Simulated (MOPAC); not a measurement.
Job for MOPAC: AM1 on C2H4O (SMILES CC=O), a point of a bond scan (R = 4.801 Å).

```
AM1 1SCF PRECISE CHARGE=0 THREADS=1
C2H4O

C     -1.15037850 1     0.20769408 1    -0.11331610 1
C      3.55056672 1     0.42423840 1     0.83835126 1
O      4.34280280 1    -0.44457875 1     0.58349386 1
H     -1.43028671 1     1.04635576 1    -0.75764252 1
H     -1.71561712 1     0.32455329 1     0.81604271 1
H     -1.40678075 1    -0.73523191 1    -0.59229731 1
H      3.88763046 1     1.36247133 1     1.32980492 1
```

It printed:

```
*******************************************************************************
 **                                                                           **
 **                              MOPAC v23.2.5                                **
 **                                                                           **
 *******************************************************************************
 ** MOPAC's Digital Object Identifier: https://doi.org/10.5281/zenodo.6511958 **
 **                                                                           **
 ** Please cite the open-source release paper for use of this MOPAC version:  **
 ** J. E. Moussa and J. J. P. Stewart (2026)                                  **
 ** MOPAC: An open-source semiempirical molecular orbital program             **
 ** J. Open Source Softw., 11(119), 8025, https://doi.org/10.21105/joss.08025 **
 *******************************************************************************

                              AM1 CALCULATION RESULTS

 *******************************************************************************
 *  AM1        - The AM1 Hamiltonian to be used
 *
 *
 *
 *                 CHARGE ON SYSTEM = 0
 *
 *
 *
 *  PRECISE    - TIGHTER CRITERIA TO BE USED
 *  1SCF       - DO 1 SCF AND THEN STOP
 *  THREADS=1  - MULTI-THREADING NOT USED
 *  T=         - A TIME OF 172800.0 SECONDS REQUESTED
 *  DUMP=N     - RESTART FILE WRITTEN EVERY 7200.0 SECONDS REQUESTED
 *******************************************************************************
AM1 1SCF PRECISE CHARGE=0 THREADS=1
 C2H4O

   ATOM   CHEMICAL          X               Y               Z
  NUMBER   SYMBOL      (ANGSTROMS)     (ANGSTROMS)     (ANGSTROMS)

     1       C         -1.15037850  *   0.20769408  *  -0.11331610  *
     2       C          3.55056672  *   0.42423840  *   0.83835126  *
     3       O          4.34280280  *  -0.44457875  *   0.58349386  *
     4       H         -1.43028671  *   1.04635576  *  -0.75764252  *
     5       H         -1.71561712  *   0.32455329  *   0.81604271  *
     6       H         -1.40678075  *  -0.73523191  *  -0.59229731  *
     7       H          3.88763046  *   1.36247133  *   1.32980492  *



          CARTESIAN COORDINATES

    NO.       ATOM           X           Y           Z

     1         C         -1.1504      0.2077     -0.1133
     2         C          3.5506      0.4242      0.8384
     3         O          4.3428     -0.4446      0.5835
     4         H         -1.4303      1.0464     -0.7576
     5         H         -1.7156      0.3246      0.8160
     6         H         -1.4068     -0.7352     -0.5923
     7         H          3.8876      1.3625      1.3298

  H: (AM1): M.J.S. DEWAR ET AL, J. AM. CHEM. SOC. 107 3902-3909 (1985)
  C: (AM1): M.J.S. DEWAR ET AL, J. AM. CHEM. SOC. 107 3902-3909 (1985)
  O: (AM1): M.J.S. DEWAR ET AL, J. AM. CHEM. SOC. 107 3902-3909 (1985)

           Empirical Formula: C2 H4 O  =     7 atoms



      MOLECULAR POINT GROUP   :   Cs


      RHF CALCULATION, NO. OF DOUBLY OCCUPIED LEVELS = 9



 ALL CONVERGERS ARE NOW FORCED ON
 SHIFT=10, PULAY ON, CAMP-KING ON
 AND ITERATION COUNTER RESET



 -------------------------------------------------------------------------------
 AM1 1SCF PRECISE CHARGE=0 THREADS=1
 C2H4O



     1SCF WAS SPECIFIED, SO BFGS WAS NOT USED
     SCF FIELD WAS ACHIEVED


                              AM1 CALCULATION
                                                       MOPAC v23.2.5 Linux




          FINAL HEAT OF FORMATION =        136.02888 KCAL/MOL =     569.14483 KJ/MOL


          COSMO AREA              =        112.19 SQUARE ANGSTROMS
          COSMO VOLUME            =         82.58 CUBIC ANGSTROMS

          IONIZATION POTENTIAL    =          6.229309 EV
          HOMO LUMO ENERGIES (EV) =         -6.229 -3.203
          NO. OF FILLED LEVELS    =          9
          MOLECULAR WEIGHT        =         44.0530         POINT GROUP:  Cs

          MOLECULAR DIMENSIONS (Angstroms)

            Atom       Atom       Distance
            H     4    O     3     6.11147
            H     7    H     6     3.46477
            H     5    H     4     1.69940


          SCF CALCULATIONS        =          1





   ATOM   CHEMICAL          X               Y               Z
  NUMBER   SYMBOL      (ANGSTROMS)     (ANGSTROMS)     (ANGSTROMS)

     1       C         -1.15037850  *   0.20769408  *  -0.11331610  *
     2       C          3.55056672  *   0.42423840  *   0.83835126  *
     3       O          4.34280280  *  -0.44457875  *   0.58349386  *
     4       H         -1.43028671  *   1.04635576  *  -0.75764252  *
     5       H         -1.71561712  *   0.32455329  *   0.81604271  *
     6       H         -1.40678075  *  -0.73523191  *  -0.59229731  *
     7       H          3.88763046  *   1.36247133  *   1.32980492  *

                             CARTESIAN COORDINATES

   1    C       -1.150378500     0.207694080    -0.113316100
   2    C        3.550566720     0.424238400     0.838351260
   3    O        4.342802800    -0.444578750     0.583493860
   4    H       -1.430286710     1.046355760    -0.757642520
   5    H       -1.715617120     0.324553290     0.816042710
   6    H       -1.406780750    -0.735231910    -0.592297310
   7    H        3.887630460     1.362471330     1.329804920


           Empirical Formula: C2 H4 O  =     7 atoms



      MOLECULAR POINT GROUP   :   Cs


                  EIGENVALUES
 -39.93951 -27.30681 -23.51423 -16.91664 -15.32822 -14.71063 -13.47649 -13.27955
  -6.22931  -3.20279   0.87722   3.45982   4.69829   4.82951   4.96458   5.79847


              NET ATOMIC CHARGES AND DIPOLE CONTRIBUTIONS

  ATOM NO.   TYPE          CHARGE      No. of ELECS.   s-Pop       p-Pop
    1          C          -0.221838        4.2218     1.34200     2.87984
    2          C           0.089752        3.9102     1.50800     2.40225
    3          O          -0.197722        6.1977     1.90072     4.29700
    4          H           0.067463        0.9325     0.93254
    5          H           0.067461        0.9325     0.93254
    6          H           0.075458        0.9245     0.92454
    7          H           0.119427        0.8806     0.88057
 DIPOLE           X         Y         Z       TOTAL
 POINT-CHG.    -0.667     1.343     0.495     1.579
 HYBRID         0.152     0.181     0.111     0.261
 SUM           -0.515     1.524     0.606     1.719


          ATOMIC ORBITAL ELECTRON POPULATIONS

     Atom    s        px        py        pz
    1  C   1.34200   0.90272   0.98882   0.98829
    2  C   1.50800   0.94778   0.81943   0.63503
    3  O   1.90072   1.41864   1.42204   1.45633
    4  H   0.93254
    5  H   0.93254
    6  H   0.92454
    7  H   0.88057

 **********************
 *                    *
 * JOB ENDED NORMALLY *
 *                    *
 **********************




 == MOPAC DONE ==
```

The run finished.

Cost: very roughly 0.08 core-seconds.
